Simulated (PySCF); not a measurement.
# N2O: core binding energies at several levels of theory, part 2 of 3

PySCF 2.14.0. Atoms count from 0.

### 8 Core holes by ΔSCF: TPSS, X2C

What the job is given:

```
{"job": {"kind": "xps", "xc": "TPSS"}, "charge": 0, "multiplicity": 1}
N     -0.770380     0.390387     0.065618
N      0.355170     0.418166     0.053975
O      1.527726     0.446938     0.041874
```

Method: delta-SCF UKS TPSS, pcX-2 on the ionised atom, pcseg-1 elsewhere, spin-free X2C.

Log:

```text
ground state, core basis on atom 0 (N), 73 functions
  cycle   1  E = -184.70567599  |g| = 7.56e-01
  cycle   2  E = -184.04433814  |g| = 2.06e+00
  cycle   3  E = -184.68139636  |g| = 7.77e-01
  cycle   4  E = -184.80534460  |g| = 1.54e-01
  cycle   5  E = -184.80977194  |g| = 2.78e-02
  cycle   6  E = -184.80992491  |g| = 7.44e-03
  cycle   7  E = -184.80993643  |g| = 3.97e-04
  E(ground) = -184.80999545 Eh
hole in N 1s of atom 0
  cycle   1  E = -169.14269493  |g| = 1.86e+00
  cycle   2  E = -166.21591472  |g| = 3.07e+00
  cycle   3  E = -168.87318439  |g| = 1.48e+00
  cycle   4  E = -169.72032910  |g| = 4.79e-01
  cycle   5  E = -169.78304045  |g| = 2.39e-01
  cycle   6  E = -169.79942906  |g| = 1.05e-01
  cycle   7  E = -169.80251452  |g| = 4.57e-02
  cycle   8  E = -169.80333548  |g| = 4.33e-03
  cycle   9  E = -169.80334310  |g| = 1.01e-03
  cycle  10  E = -169.80334410  |g| = 7.29e-04
  cycle  11  E = -169.80334424  |g| = 5.95e-05
  E(ion) = -169.80340551 Eh   <S^2> = 0.7818   hole on atom = 1.000   binding energy = 408.350 eV
ground state, core basis on atom 1 (N), 73 functions
  cycle   1  E = -184.81443510  |g| = 5.65e-01
  cycle   2  E = -184.80849909  |g| = 1.82e-01
  cycle   3  E = -184.73581564  |g| = 6.19e-01
  cycle   4  E = -184.81335828  |g| = 9.52e-02
  cycle   5  E = -184.81505652  |g| = 2.21e-03
  cycle   6  E = -184.81505677  |g| = 5.28e-04
  cycle   7  E = -184.81505683  |g| = 1.37e-04
  E(ground) = -184.81523326 Eh
hole in N 1s of atom 1
  cycle   1  E = -169.02154708  |g| = 1.87e+00
  cycle   2  E = -167.79105150  |g| = 2.51e+00
  cycle   3  E = -168.68018796  |g| = 1.52e+00
  cycle   4  E = -169.08634037  |g| = 1.11e+00
  cycle   5  E = -169.63201344  |g| = 3.00e-01
  cycle   6  E = -169.64655973  |g| = 2.21e-01
  cycle   7  E = -169.65803768  |g| = 1.41e-01
  cycle   8  E = -169.66573266  |g| = 2.17e-02
  cycle   9  E = -169.66592140  |g| = 1.23e-03
  cycle  10  E = -169.66592234  |g| = 4.75e-04
  E(ion) = -169.66607180 Eh   <S^2> = 0.7692   hole on atom = 1.000   binding energy = 412.230 eV
ground state, core basis on atom 2 (O), 73 functions
  cycle   1  E = -184.82377312  |g| = 7.01e-01
  cycle   2  E = -184.81414450  |g| = 2.36e-01
  cycle   3  E = -184.72286437  |g| = 7.09e-01
  cycle   4  E = -184.82123471  |g| = 1.34e-01
  cycle   5  E = -184.82462314  |g| = 9.09e-03
  cycle   6  E = -184.82463302  |g| = 5.19e-03
  cycle   7  E = -184.82463812  |g| = 7.09e-04
  cycle   8  E = -184.82463820  |g| = 2.91e-05
  E(ground) = -184.82418070 Eh
hole in O 1s of atom 2
  cycle   1  E = -164.12743338  |g| = 2.24e+00
  cycle   2  E = -161.55325051  |g| = 3.21e+00
  cycle   3  E = -163.54543633  |g| = 1.73e+00
  cycle   4  E = -164.68883871  |g| = 7.59e-01
  cycle   5  E = -164.91211711  |g| = 1.88e-01
  cycle   6  E = -164.92242646  |g| = 7.13e-02
  cycle   7  E = -164.92395497  |g| = 2.45e-02
  cycle   8  E = -164.92419273  |g| = 5.09e-03
  cycle   9  E = -164.92420384  |g| = 4.49e-04
  E(ion) = -164.92368125 Eh   <S^2> = 0.7593   hole on atom = 1.000   binding energy = 541.520 eV
```

Run time: 3 s. Hardware: 1 thread of Arm Neoverse V1, shared host; peak memory 0.28 GiB.

Binding energies by hole, beside the orbital energy of the ground state; the difference holds orbital relaxation and, for a density functional, its self-interaction error:

```tsv
hole	stands for	environment	ΔSCF (eV)	−ε (eV)	⟨S²⟩	measured (eV)
N1s on N0	N0	nitrogen bonded to N	408.35	386.2	0.782	408.71
N1s on N1	N1	nitrogen bonded to N, O	412.23	389.6	0.769	412.59
O1s on O2	O2	oxygen bonded to N	541.52	516.9	0.759	541.42
```

Measured: gas; Zheng, Zhang, Jin, Southworth, Cheng, Phys. Chem. Chem. Phys. 2022, 24, 13587.

### 9 X-ray photoelectron lines: HF, X2C

What the job is given:

```
{"job": {"kind": "xps", "xc": "HF"}, "charge": 0, "multiplicity": 1}
N     -0.770380     0.390387     0.065618
N      0.355170     0.418166     0.053975
O      1.527726     0.446938     0.041874
```

Method: delta-SCF UKS HF, pcX-2 on the ionised atom, pcseg-1 elsewhere, spin-free X2C.

Log:

```text
ground state, core basis on atom 0 (N), 73 functions
  cycle   1  E = -183.65393827  |g| = 7.89e-01
  cycle   2  E = -183.71467201  |g| = 5.77e-01
  cycle   3  E = -183.77248755  |g| = 5.97e-02
  cycle   4  E = -183.77331323  |g| = 1.67e-02
  cycle   5  E = -183.77345284  |g| = 4.69e-03
  cycle   6  E = -183.77346675  |g| = 2.09e-03
  cycle   7  E = -183.77346782  |g| = 9.88e-04
  cycle   8  E = -183.77346812  |g| = 1.37e-04
  E(ground) = -183.77346812 Eh
hole in N 1s of atom 0
  cycle   1  E = -168.06917017  |g| = 1.82e+00
  cycle   2  E = -168.11167115  |g| = 1.41e+00
  cycle   3  E = -168.67307962  |g| = 4.05e-01
  cycle   4  E = -168.73047316  |g| = 1.20e-01
  cycle   5  E = -168.73690524  |g| = 4.56e-02
  cycle   6  E = -168.73873201  |g| = 2.94e-02
  cycle   7  E = -168.74145428  |g| = 2.73e-02
  cycle   8  E = -168.74586544  |g| = 2.57e-02
  cycle   9  E = -168.75298096  |g| = 1.65e-02
  cycle  10  E = -168.75278164  |g| = 1.77e-02
  cycle  11  E = -168.75406490  |g| = 5.13e-03
  cycle  12  E = -168.75413446  |g| = 2.30e-03
  cycle  13  E = -168.75415669  |g| = 6.45e-04
  cycle  14  E = -168.75415689  |g| = 3.41e-04
  E(ion) = -168.75415689 Eh   <S^2> = 1.3415   hole on atom = 1.000   binding energy = 408.696 eV
ground state, core basis on atom 1 (N), 73 functions
  cycle   1  E = -183.78233962  |g| = 4.58e-02
  cycle   2  E = -183.78250085  |g| = 2.94e-02
  cycle   3  E = -183.78264381  |g| = 8.96e-03
  cycle   4  E = -183.78265995  |g| = 2.13e-03
  cycle   5  E = -183.78266078  |g| = 3.82e-04
  E(ground) = -183.78266078 Eh
hole in N 1s of atom 1
  cycle   1  E = -167.93048422  |g| = 1.83e+00
  cycle   2  E = -168.15197057  |g| = 1.25e+00
  cycle   3  E = -168.54230321  |g| = 2.87e-01
  cycle   4  E = -168.56250753  |g| = 1.71e-01
  cycle   5  E = -168.57454301  |g| = 3.64e-02
  cycle   6  E = -168.57651147  |g| = 3.16e-02
  cycle   7  E = -168.57880550  |g| = 3.36e-02
  cycle   8  E = -168.57325393  |g| = 2.21e-02
  cycle   9  E = -168.57170184  |g| = 1.47e-02
  cycle  10  E = -168.57179431  |g| = 3.23e-03
  cycle  11  E = -168.57181490  |g| = 7.30e-04
  cycle  12  E = -168.57181565  |g| = 3.20e-04
  E(ion) = -168.57181565 Eh   <S^2> = 0.8199   hole on atom = 1.000   binding energy = 413.908 eV
ground state, core basis on atom 2 (O), 73 functions
  cycle   1  E = -183.78874585  |g| = 4.61e-02
  cycle   2  E = -183.78891045  |g| = 2.47e-02
  cycle   3  E = -183.78900297  |g| = 7.75e-03
  cycle   4  E = -183.78901291  |g| = 2.05e-03
  cycle   5  E = -183.78901370  |g| = 5.77e-04
  cycle   6  E = -183.78901379  |g| = 1.01e-04
  E(ground) = -183.78901379 Eh
hole in O 1s of atom 2
  cycle   1  E = -163.11683290  |g| = 2.19e+00
  cycle   2  E = -163.53503904  |g| = 1.25e+00
  cycle   3  E = -163.89504470  |g| = 2.37e-01
  cycle   4  E = -163.91055337  |g| = 1.30e-01
  cycle   5  E = -163.91703968  |g| = 2.05e-02
  cycle   6  E = -163.91740544  |g| = 9.41e-03
  cycle   7  E = -163.91755556  |g| = 5.51e-03
  cycle   8  E = -163.91764283  |g| = 5.10e-03
  cycle   9  E = -163.91772232  |g| = 5.08e-03
  cycle  10  E = -163.91775835  |g| = 5.09e-03
  cycle  11  E = -163.91742494  |g| = 4.99e-03
  cycle  12  E = -163.91105052  |g| = 2.99e-02
  cycle  13  E = -163.91353211  |g| = 2.16e-02
  cycle  14  E = -163.91737478  |g| = 6.05e-03
  cycle  15  E = -163.91750086  |g| = 5.47e-03
  cycle  16  E = -163.91769008  |g| = 5.57e-03
  cycle  17  E = -163.91778959  |g| = 5.71e-03
  cycle  18  E = -163.91719945  |g| = 5.66e-03
  cycle  19  E = -163.91574701  |g| = 9.03e-03
  cycle  20  E = -163.91532992  |g| = 1.02e-02
  cycle  21  E = -163.91545596  |g| = 1.06e-02
  cycle  22  E = -163.91536393  |g| = 9.77e-03
  cycle  23  E = -163.91472903  |g| = 1.21e-02
  cycle  24  E = -163.91412867  |g| = 1.34e-02
  cycle  25  E = -163.91575100  |g| = 7.04e-03
  cycle  26  E = -163.91522451  |g| = 7.06e-03
  cycle  27  E = -163.91653557  |g| = 5.96e-03
  cycle  28  E = -163.91369860  |g| = 1.29e-02
  cycle  29  E = -163.90683858  |g| = 3.72e-02
  cycle  30  E = -163.91277421  |g| = 1.76e-02
  cycle  31  E = -163.91237849  |g| = 1.95e-02
  cycle  32  E = -163.91409907  |g| = 1.32e-02
  cycle  33  E = -163.91551383  |g| = 8.10e-03
  cycle  34  E = -163.91565995  |g| = 7.67e-03
  cycle  35  E = -163.91637114  |g| = 7.23e-03
  cycle  36  E = -163.91535134  |g| = 8.14e-03
  cycle  37  E = -163.91472959  |g| = 9.96e-03
  cycle  38  E = -163.91543287  |g| = 8.36e-03
  cycle  39  E = -163.91545630  |g| = 8.23e-03
  cycle  40  E = -163.91523316  |g| = 8.68e-03
  cycle  41  E = -163.91580881  |g| = 7.73e-03
  cycle  42  E = -163.91366212  |g| = 1.40e-02
  cycle  43  E = -163.91490768  |g| = 9.62e-03
  cycle  44  E = -163.91573068  |g| = 7.34e-03
  cycle  45  E = -163.91410340  |g| = 1.18e-02
  cycle  46  E = -163.91376121  |g| = 1.30e-02
  cycle  47  E = -163.89864763  |g| = 5.78e-02
  cycle  48  E = -163.91590889  |g| = 6.87e-03
  cycle  49  E = -163.91550276  |g| = 7.44e-03
  cycle  50  E = -163.91546212  |g| = 7.42e-03
hole again with damping 0.5
  cycle   1  E = -163.11683290  |g| = 2.19e+00
  cycle   2  E = -163.53503904  |g| = 1.25e+00
  cycle   3  E = -163.90405236  |g| = 2.22e-01
  cycle   4  E = -163.91543715  |g| = 5.98e-02
  cycle   5  E = -163.91648013  |g| = 3.23e-02
  cycle   6  E = -163.91718214  |g| = 1.56e-02
  cycle   7  E = -163.91744886  |g| = 8.12e-03
  cycle   8  E = -163.91758213  |g| = 5.76e-03
  cycle   9  E = -163.91762949  |g| = 5.16e-03
  cycle  10  E = -163.91770216  |g| = 5.08e-03
  cycle  11  E = -163.91776122  |g| = 5.09e-03
  cycle  12  E = -163.91771405  |g| = 5.08e-03
  cycle  13  E = -163.91683934  |g| = 4.89e-03
  cycle  14  E = -163.91466736  |g| = 1.11e-02
  cycle  15  E = -163.91479872  |g| = 1.55e-02
  cycle  16  E = -163.91743326  |g| = 1.07e-02
  cycle  17  E = -163.91759363  |g| = 1.10e-02
  cycle  18  E = -163.91831417  |g| = 1.30e-02
  cycle  19  E = -163.91865683  |g| = 1.38e-02
  cycle  20  E = -163.91854034  |g| = 8.09e-03
  cycle  21  E = -163.91902601  |g| = 6.04e-03
  cycle  22  E = -163.91948270  |g| = 2.25e-03
  cycle  23  E = -163.91953949  |g| = 3.60e-04
  cycle  24  E = -163.91953581  |g| = 6.16e-04
  cycle  25  E = -163.91953945  |g| = 1.60e-04
  E(ion) = -163.91953945 Eh   <S^2> = 0.9506   hole on atom = 1.000   binding energy = 540.676 eV
```

Wall time 2.6 s (1 thread of Arm Neoverse V1, shared host); peak memory 0.28 GiB.

The holes in one table. −ε is the ground-state orbital energy:

```tsv
hole	stands for	environment	ΔSCF (eV)	−ε (eV)	⟨S²⟩	measured (eV)
N1s on N0	N0	nitrogen bonded to N	408.70 (doubtful)	427.3	1.342	408.71
N1s on N1	N1	nitrogen bonded to N, O	413.91	431.4	0.820	412.59
O1s on O2	O2	oxygen bonded to N	540.68 (doubtful)	562.5	0.951	541.42
```

Measured: gas; Zheng, Zhang, Jin, Southworth, Cheng, Phys. Chem. Chem. Phys. 2022, 24, 13587.

Doubtful: the ion did not converge, its hole moved, or its ⟨S²⟩ is well above 0.75.

### 10 Core-electron binding energies: CAM-B3LYP, X2C

What the job is given:

```
{"job": {"kind": "xps", "xc": "CAM-B3LYP"}, "charge": 0, "multiplicity": 1}
N     -0.770380     0.390387     0.065618
N      0.355170     0.418166     0.053975
O      1.527726     0.446938     0.041874
```

With the program's defaults for keys left out, this is: delta-SCF UKS CAM-B3LYP, pcX-2 on the ionised atom, pcseg-1 elsewhere, spin-free X2C.

Log:

```text
ground state, core basis on atom 0 (N), 73 functions
  cycle   1  E = -184.58205473  |g| = 8.06e-01
  cycle   2  E = -184.43531659  |g| = 1.26e+00
  cycle   3  E = -184.69705514  |g| = 1.62e-01
  cycle   4  E = -184.70024287  |g| = 9.93e-02
  cycle   5  E = -184.70210476  |g| = 7.66e-03
  cycle   6  E = -184.70211573  |g| = 1.36e-03
  cycle   7  E = -184.70211558  |g| = 2.93e-04
  E(ground) = -184.70207698 Eh
hole in N 1s of atom 0
  cycle   1  E = -169.02093839  |g| = 1.85e+00
  cycle   2  E = -167.77806634  |g| = 2.40e+00
  cycle   3  E = -169.30593616  |g| = 9.97e-01
  cycle   4  E = -169.64923456  |g| = 2.93e-01
  cycle   5  E = -169.67455900  |g| = 1.29e-01
  cycle   6  E = -169.67993892  |g| = 1.48e-02
  cycle   7  E = -169.68018699  |g| = 7.22e-03
  cycle   8  E = -169.68037214  |g| = 4.81e-03
  cycle   9  E = -169.68049755  |g| = 2.67e-03
  cycle  10  E = -169.68049433  |g| = 1.14e-03
  cycle  11  E = -169.68049617  |g| = 4.92e-04
  E(ion) = -169.68044939 Eh   <S^2> = 0.7998   hole on atom = 1.000   binding energy = 408.759 eV
ground state, core basis on atom 1 (N), 73 functions
  cycle   1  E = -184.70743210  |g| = 6.74e-02
  cycle   2  E = -184.70701962  |g| = 6.21e-02
  cycle   3  E = -184.70747797  |g| = 3.42e-02
  cycle   4  E = -184.70766449  |g| = 1.40e-02
  cycle   5  E = -184.70770010  |g| = 6.05e-04
  cycle   6  E = -184.70770064  |g| = 7.40e-05
  E(ground) = -184.70773495 Eh
hole in N 1s of atom 1
  cycle   1  E = -168.89127561  |g| = 1.86e+00
  cycle   2  E = -168.45967345  |g| = 1.98e+00
  cycle   3  E = -169.37766716  |g| = 6.51e-01
  cycle   4  E = -169.38570007  |g| = 5.92e-01
  cycle   5  E = -169.52735471  |g| = 9.38e-02
  cycle   6  E = -169.53047823  |g| = 1.26e-02
  cycle   7  E = -169.53066076  |g| = 5.74e-03
  cycle   8  E = -169.53080723  |g| = 4.65e-03
  cycle   9  E = -169.53101535  |g| = 3.97e-03
  cycle  10  E = -169.53145722  |g| = 3.59e-03
  cycle  11  E = -169.53157657  |g| = 3.13e-03
  cycle  12  E = -169.53157221  |g| = 2.62e-03
  cycle  13  E = -169.53158112  |g| = 5.40e-05
  E(ion) = -169.53162147 Eh   <S^2> = 0.8651   hole on atom = 1.000   binding energy = 412.963 eV
ground state, core basis on atom 2 (O), 73 functions
  cycle   1  E = -184.71645663  |g| = 8.19e-02
  cycle   2  E = -184.71579385  |g| = 7.74e-02
  cycle   3  E = -184.71646795  |g| = 4.32e-02
  cycle   4  E = -184.71675241  |g| = 1.68e-02
  cycle   5  E = -184.71680449  |g| = 4.72e-04
  cycle   6  E = -184.71680413  |g| = 8.71e-05
  E(ground) = -184.71644960 Eh
hole in O 1s of atom 2
  cycle   1  E = -164.02472900  |g| = 2.23e+00
  cycle   2  E = -163.56178333  |g| = 2.17e+00
  cycle   3  E = -164.58019077  |g| = 7.98e-01
  cycle   4  E = -164.74524277  |g| = 4.44e-01
  cycle   5  E = -164.81800717  |g| = 7.33e-02
  cycle   6  E = -164.81975240  |g| = 7.77e-03
  cycle   7  E = -164.81979675  |g| = 2.63e-03
  cycle   8  E = -164.81980508  |g| = 9.53e-04
  cycle   9  E = -164.81980814  |g| = 5.89e-04
  cycle  10  E = -164.81981044  |g| = 1.66e-04
  E(ion) = -164.81944507 Eh   <S^2> = 0.7591   hole on atom = 1.000   binding energy = 541.425 eV
```

It took 3.5 s on 1 thread of Arm Neoverse V1, shared host; peak memory 0.31 GiB.

The holes in one table. −ε is the ground-state orbital energy:

```tsv
hole	stands for	environment	ΔSCF (eV)	−ε (eV)	⟨S²⟩	measured (eV)
N1s on N0	N0	nitrogen bonded to N	408.76	394.5	0.800	408.71
N1s on N1	N1	nitrogen bonded to N, O	412.96 (doubtful)	398.2	0.865	412.59
O1s on O2	O2	oxygen bonded to N	541.43	525.6	0.759	541.42
```

Measured: gas; Zheng, Zhang, Jin, Southworth, Cheng, Phys. Chem. Chem. Phys. 2022, 24, 13587.

Doubtful: the ion did not converge, its hole moved, or its ⟨S²⟩ is well above 0.75.

### 11 X-ray photoelectron lines: SCAN, X2C

What the job is given:

```
{"job": {"kind": "xps", "basis": "pcX-1"}, "charge": 0, "multiplicity": 1}
N     -0.770380     0.390387     0.065618
N      0.355170     0.418166     0.053975
O      1.527726     0.446938     0.041874
```

Level: delta-SCF UKS SCAN, pcX-1 on the ionised atom, pcseg-1 elsewhere, spin-free X2C.

Log:

```text
ground state, core basis on atom 0 (N), 52 functions
  cycle   1  E = -184.57611303  |g| = 6.74e-01
  cycle   2  E = -184.13665968  |g| = 1.69e+00
  cycle   3  E = -184.58246010  |g| = 6.05e-01
  cycle   4  E = -184.65825195  |g| = 1.15e-01
  cycle   5  E = -184.66078838  |g| = 1.67e-02
  cycle   6  E = -184.66084500  |g| = 2.81e-03
  cycle   7  E = -184.66084584  |g| = 7.79e-04
  cycle   8  E = -184.66084680  |g| = 3.10e-04
  E(ground) = -184.66948415 Eh
hole in N 1s of atom 0
  cycle   1  E = -168.98468252  |g| = 1.84e+00
  cycle   2  E = -166.45611953  |g| = 2.85e+00
  cycle   3  E = -168.74306466  |g| = 1.44e+00
  cycle   4  E = -169.61036166  |g| = 2.92e-01
  cycle   5  E = -169.63377528  |g| = 1.51e-01
  cycle   6  E = -169.64005544  |g| = 7.21e-02
  cycle   7  E = -169.64187830  |g| = 2.47e-02
  cycle   8  E = -169.64221416  |g| = 6.62e-03
  cycle   9  E = -169.64225042  |g| = 1.83e-03
  cycle  10  E = -169.64225825  |g| = 8.36e-04
  cycle  11  E = -169.64225877  |g| = 2.92e-04
  E(ion) = -169.65129130 Eh   <S^2> = 0.8209   hole on atom = 1.000   binding energy = 408.666 eV
ground state, core basis on atom 1 (N), 52 functions
  cycle   1  E = -184.66264530  |g| = 4.86e-02
  cycle   2  E = -184.65934771  |g| = 1.35e-01
  cycle   3  E = -184.66276143  |g| = 3.57e-02
  cycle   4  E = -184.66300989  |g| = 1.01e-02
  cycle   5  E = -184.66302939  |g| = 1.29e-03
  cycle   6  E = -184.66302930  |g| = 1.01e-04
  E(ground) = -184.67138881 Eh
hole in N 1s of atom 1
  cycle   1  E = -168.85130730  |g| = 1.85e+00
  cycle   2  E = -167.88739514  |g| = 2.28e+00
  cycle   3  E = -168.59037021  |g| = 1.45e+00
  cycle   4  E = -169.03050297  |g| = 9.93e-01
  cycle   5  E = -169.47125740  |g| = 2.49e-01
  cycle   6  E = -169.48656043  |g| = 1.49e-01
  cycle   7  E = -169.49359845  |g| = 7.35e-02
  cycle   8  E = -169.49587836  |g| = 1.66e-02
  cycle   9  E = -169.49610496  |g| = 4.43e-03
  cycle  10  E = -169.49619199  |g| = 4.41e-03
  cycle  11  E = -169.49639720  |g| = 1.58e-03
  cycle  12  E = -169.49641363  |g| = 1.88e-03
  cycle  13  E = -169.49641505  |g| = 6.50e-04
  cycle  14  E = -169.49641535  |g| = 1.07e-04
  E(ion) = -169.50203941 Eh   <S^2> = 0.8563   hole on atom = 1.000   binding energy = 412.779 eV
ground state, core basis on atom 2 (O), 52 functions
  cycle   1  E = -184.66543231  |g| = 3.46e-02
  cycle   2  E = -184.66501993  |g| = 5.52e-02
  cycle   3  E = -184.66555753  |g| = 9.52e-03
  cycle   4  E = -184.66555939  |g| = 8.05e-03
  cycle   5  E = -184.66557318  |g| = 2.22e-03
  cycle   6  E = -184.66557335  |g| = 1.03e-04
  E(ground) = -184.67080364 Eh
hole in O 1s of atom 2
  cycle   1  E = -163.96573121  |g| = 2.22e+00
  cycle   2  E = -162.09232110  |g| = 2.85e+00
  cycle   3  E = -163.56506433  |g| = 1.61e+00
  cycle   4  E = -164.60227550  |g| = 6.07e-01
  cycle   5  E = -164.74415039  |g| = 1.63e-01
  cycle   6  E = -164.75244626  |g| = 4.74e-02
  cycle   7  E = -164.75321365  |g| = 1.31e-02
  cycle   8  E = -164.75329582  |g| = 1.75e-03
  cycle   9  E = -164.75330173  |g| = 9.29e-04
  cycle  10  E = -164.75330375  |g| = 4.19e-04
  E(ion) = -164.76067183 Eh   <S^2> = 0.7665   hole on atom = 1.000   binding energy = 541.782 eV
```

Run time: 2 s. Hardware: 1 thread of Arm Neoverse V1, shared host; peak memory 0.31 GiB.

Binding energies by hole, beside the orbital energy of the ground state; the difference holds orbital relaxation and, for a density functional, its self-interaction error:

```tsv
hole	stands for	environment	ΔSCF (eV)	−ε (eV)	⟨S²⟩	measured (eV)
N1s on N0	N0	nitrogen bonded to N	408.67	388.3	0.821	408.71
N1s on N1	N1	nitrogen bonded to N, O	412.78 (doubtful)	392.1	0.856	412.59
O1s on O2	O2	oxygen bonded to N	541.78	519.2	0.766	541.42
```

Measured: gas; Zheng, Zhang, Jin, Southworth, Cheng, Phys. Chem. Chem. Phys. 2022, 24, 13587.

Doubtful: the ion did not converge, its hole moved, or its ⟨S²⟩ is well above 0.75.

(Continued in part 3 of 3.)
